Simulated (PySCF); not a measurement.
# BH (SMILES [BH]): wB97X-V/ccECP-cc-pVDZ (core potential)

Aim: the vertical singlet–triplet gap of BH at wB97X-V/ccECP-cc-pVDZ (core potential), from 2 runs. 

The results are computed with PySCF 2.14.0.

12 further runs of the same task are left out: 12 set aside as unsound or not needed.

### Step 1. The system as given

The species is BH (2 atoms), meant as a singlet with charge 0. As SMILES, `[BH]`. The bond length is the measured one.

Bond lengths: B1–H2 1.232 Å.

### Step 2. The energy at wB97X-V/ccECP-cc-pVDZ (core potential)

Contents of job.py:

```python
from pyscf import gto, dft

system = gto.M(
    atom='''
B    0.000000   0.000000   0.000000
H    0.000000   0.000000   1.232400
''',
    basis='ccecp-cc-pvdz',
    charge=0,
    ecp='ccecp',
    max_memory=1860,
    verbose=4,
)

mf = dft.RKS(system, xc='wb97x-v')
mf.conv_tol = 1e-10
mf.nlcgrids.level = 1
mf.grids.level = 5
mf.kernel()
if not mf.converged:
    mf = mf.newton().run(mf.mo_coeff, mf.mo_occ)

etot = mf.e_tot
print('E = %.10f Eh' % etot)
```

The run is started by

```console
$ OMP_NUM_THREADS=1 python job.py
```

The program printed:

```text
PySCF version 2.14.0

[INPUT] num. atoms = 2
[INPUT] num. electrons = 4
[INPUT] charge = 0
[INPUT] spin (= nelec alpha-beta = 2S) = 0
[INPUT] symmetry False subgroup None
[INPUT] Mole.unit = angstrom
[INPUT] Symbol           X                Y                Z      unit          X                Y                Z       unit  Magmom
[INPUT]  1 B      0.000000000000   0.000000000000   0.000000000000 AA    0.000000000000   0.000000000000   0.000000000000 Bohr   0.0
[INPUT]  2 H      0.000000000000   0.000000000000   1.232400000000 AA    0.000000000000   0.000000000000   2.328898475914 Bohr   0.0

nuclear repulsion = 1.28816263612463
number of shells = 8
number of NR pGTOs = 57
number of NR cGTOs = 18
basis = ccecp-cc-pvdz
ecp = ccecp

******** <class 'pyscf.dft.rks.RKS'> ********
method = RKS
initial guess = minao
damping factor = 0
level_shift factor = 0
DIIS = <class 'pyscf.scf.diis.CDIIS'>
diis_start_cycle = 1
diis_space = 8
diis_damp = 0
SCF conv_tol = 1e-10
SCF conv_tol_grad = None
SCF max_cycles = 50
direct_scf = True
direct_scf_tol = 1e-13
XC library pyscf.dft.libxc version 7.0.0
    S. Lehtola, C. Steigemann, M. J.T. Oliveira, and M. A.L. Marques.,  SoftwareX 7, 1–5 (2018)
XC functionals = wb97x-v
    N. Mardirossian and M. Head-Gordon.,  Phys. Chem. Chem. Phys. 16, 9904-9924 (2014)
radial grids:
    Treutler-Ahlrichs [JCP 102, 346 (1995); DOI:10.1063/1.469408] (M4) radial grids

becke partition: Becke, JCP 88, 2547 (1988); DOI:10.1063/1.454033
pruning grids: <function nwchem_prune>
grids dens level: 5
symmetrized grids: False
atomic radii adjust function: <function treutler_atomic_radii_adjust>
** Following is NLC and NLC Grids **
NLC functional = wb97x-v
radial grids:
    Treutler-Ahlrichs [JCP 102, 346 (1995); DOI:10.1063/1.469408] (M4) radial grids

becke partition: Becke, JCP 88, 2547 (1988); DOI:10.1063/1.454033
pruning grids: <function nwchem_prune>
grids dens level: 1
symmetrized grids: False
atomic radii adjust function: <function treutler_atomic_radii_adjust>
small_rho_cutoff = 0
Set gradient conv threshold to 1e-05
Initial guess from minao.
tot grids = 66704
tot grids = 7656
init E= -3.02978293149097
  HOMO = -0.219679044744508  LUMO = -0.0585173479378466  gap/eV = 4.38543
cycle= 1 E= -3.22600791027052  delta_E= -0.196  |g|= 0.103  |ddm|= 1.79
  HOMO = -0.340002390365109  LUMO = -0.00695751608298161  gap/eV = 9.06261
cycle= 2 E= -3.23082416525442  delta_E= -0.00482  |g|= 0.0166  |ddm|= 0.37
  HOMO = -0.329088103320277  LUMO = 0.00620632835588076  gap/eV = 9.12383
cycle= 3 E= -3.23099629180097  delta_E= -0.000172  |g|= 0.00405  |ddm|= 0.0956
  HOMO = -0.330730018205252  LUMO = 0.00487793198811828  gap/eV = 9.13236
cycle= 4 E= -3.23101072698262  delta_E= -1.44e-05  |g|= 0.000592  |ddm|= 0.0288
  HOMO = -0.330540100582245  LUMO = 0.00494502818861069  gap/eV = 9.12902
cycle= 5 E= -3.23101108058009  delta_E= -3.54e-07  |g|= 6.26e-05  |ddm|= 0.005
  HOMO = -0.330528993560586  LUMO = 0.00496177325989821  gap/eV = 9.12917
cycle= 6 E= -3.23101108473076  delta_E= -4.15e-09  |g|= 7.85e-06  |ddm|= 0.000465
  HOMO = -0.330531299618591  LUMO = 0.00496017120678541  gap/eV = 9.12919
cycle= 7 E= -3.23101108479579  delta_E= -6.5e-11  |g|= 8.17e-07  |ddm|= 7.05e-05
  HOMO = -0.33053111307157  LUMO = 0.00496041199932649  gap/eV = 9.12919
Extra cycle  E= -3.2310110847964  delta_E= -6.13e-13  |g|= 2.39e-07  |ddm|= 7.22e-06
converged SCF energy = -3.2310110847964
E = -3.2310110848 Eh
```

It took 2.6 s on 1 thread of Arm Neoverse V2, shared host; peak memory 0.16 GiB.

### Step 3. The triplet at the same level

Contents of mol.xyz:

```xyz
2
BH
B      0.000000     0.000000     0.000000
H      0.000000     0.000000     1.232400
```

Contents of run.py:

```python
from pyscf import gto, dft

system = gto.M(
    atom='mol.xyz',
    max_memory=1860,
    verbose=4,
    ecp='ccecp',
    spin=2,
    basis='ccecp-cc-pvdz',
)

mf = dft.UKS(system, xc='wb97x-v')
mf.conv_tol = 1e-10
mf.nlcgrids.level = 1
mf.grids.level = 5
mf.kernel()
if not mf.converged:
    mf = mf.newton().run(mf.mo_coeff, mf.mo_occ)

etot = mf.e_tot
print(f'total energy: {etot:.8f} hartree')
```

The run is started by

```console
$ OMP_NUM_THREADS=1 python run.py
```

The program printed:

```text
PySCF version 2.14.0

[INPUT] num. atoms = 2
[INPUT] num. electrons = 4
[INPUT] charge = 0
[INPUT] spin (= nelec alpha-beta = 2S) = 2
[INPUT] symmetry False subgroup None
[INPUT] Mole.unit = angstrom
[INPUT] Symbol           X                Y                Z      unit          X                Y                Z       unit  Magmom
[INPUT]  1 B      0.000000000000   0.000000000000   0.000000000000 AA    0.000000000000   0.000000000000   0.000000000000 Bohr   0.0
[INPUT]  2 H      0.000000000000   0.000000000000   1.232400000000 AA    0.000000000000   0.000000000000   2.328898475914 Bohr   0.0

nuclear repulsion = 1.28816263612463
number of shells = 8
number of NR pGTOs = 57
number of NR cGTOs = 18
basis = ccecp-cc-pvdz
ecp = ccecp

******** <class 'pyscf.dft.uks.UKS'> ********
method = UKS
initial guess = minao
damping factor = 0
level_shift factor = 0
DIIS = <class 'pyscf.scf.diis.CDIIS'>
diis_start_cycle = 1
diis_space = 8
diis_damp = 0
SCF conv_tol = 1e-10
SCF conv_tol_grad = None
SCF max_cycles = 50
direct_scf = True
direct_scf_tol = 1e-13
number electrons alpha = 3  beta = 1
XC library pyscf.dft.libxc version 7.0.0
    S. Lehtola, C. Steigemann, M. J.T. Oliveira, and M. A.L. Marques.,  SoftwareX 7, 1–5 (2018)
XC functionals = wb97x-v
    N. Mardirossian and M. Head-Gordon.,  Phys. Chem. Chem. Phys. 16, 9904-9924 (2014)
radial grids:
    Treutler-Ahlrichs [JCP 102, 346 (1995); DOI:10.1063/1.469408] (M4) radial grids

becke partition: Becke, JCP 88, 2547 (1988); DOI:10.1063/1.454033
pruning grids: <function nwchem_prune>
grids dens level: 5
symmetrized grids: False
atomic radii adjust function: <function treutler_atomic_radii_adjust>
** Following is NLC and NLC Grids **
NLC functional = wb97x-v
radial grids:
    Treutler-Ahlrichs [JCP 102, 346 (1995); DOI:10.1063/1.469408] (M4) radial grids

becke partition: Becke, JCP 88, 2547 (1988); DOI:10.1063/1.454033
pruning grids: <function nwchem_prune>
grids dens level: 1
symmetrized grids: False
atomic radii adjust function: <function treutler_atomic_radii_adjust>
small_rho_cutoff = 0
Set gradient conv threshold to 1e-05
tot grids = 66704
tot grids = 7656
init E= -3.02978293149097

[... the frontier-level lines of each cycle are left out ...]



cycle= 1 E= -3.16985709880189  delta_E= -0.14  |g|= 0.0895  |ddm|= 1.43
cycle= 2 E= -3.18575474800239  delta_E= -0.0159  |g|= 0.0371  |ddm|= 0.365
cycle= 3 E= -3.18922970852084  delta_E= -0.00347  |g|= 0.0158  |ddm|= 0.157
cycle= 4 E= -3.19010106169551  delta_E= -0.000871  |g|= 0.00481  |ddm|= 0.0933
cycle= 5 E= -3.1901790496443  delta_E= -7.8e-05  |g|= 0.000662  |ddm|= 0.0337
cycle= 6 E= -3.1901799434348  delta_E= -8.94e-07  |g|= 0.000105  |ddm|= 0.00391
cycle= 7 E= -3.19017996286217  delta_E= -1.94e-08  |g|= 2.91e-05  |ddm|= 0.000515
cycle= 8 E= -3.1901799649114  delta_E= -2.05e-09  |g|= 6.41e-06  |ddm|= 0.000188
cycle= 9 E= -3.19017996513822  delta_E= -2.27e-10  |g|= 5.63e-06  |ddm|= 3.1e-05
cycle= 10 E= -3.19017996538621  delta_E= -2.48e-10  |g|= 5.59e-06  |ddm|= 3.26e-05
cycle= 11 E= -3.19017996558798  delta_E= -2.02e-10  |g|= 5.6e-06  |ddm|= 2.63e-05
cycle= 12 E= -3.19017996565471  delta_E= -6.67e-11  |g|= 5.6e-06  |ddm|= 8.7e-06
Extra cycle  E= -3.19017996585579  delta_E= -2.01e-10  |g|= 5.6e-06  |ddm|= 2.62e-05
converged SCF energy = -3.19017996585579  <S^2> = 2.0009845  2S+1 = 3.0006563
total energy: -3.19017997 hartree
```

Run time: 4.5 s. Hardware: 1 thread of Arm Neoverse V2, shared host; peak memory 0.17 GiB.

### Step 4. What came out

Level: wB97X-V/ccECP-cc-pVDZ (core potential).

| quantity | value |
| --- | --- |
| singlet: total energy | -3.23101 Eh |
| singlet: dipole moment | 1.78 D |
| singlet: HOMO energy | -8.99 eV |
| singlet: LUMO energy | 0.13 eV |
| singlet: HOMO–LUMO gap | 9.13 eV |
| triplet: total energy | -3.19018 Eh |
| triplet: dipole moment | 0.30 D |
| triplet: HOMO energy (highest over α and β) | -7.83 eV |
| triplet: LUMO energy (lowest over α and β) | -0.84 eV |
| triplet: ⟨S²⟩ | 2.001 |
| vertical energy of the triplet above the singlet | 1.111 eV |

What this shows: At this shape the triplet lies 1.11 eV (26 kcal/mol) above the singlet.
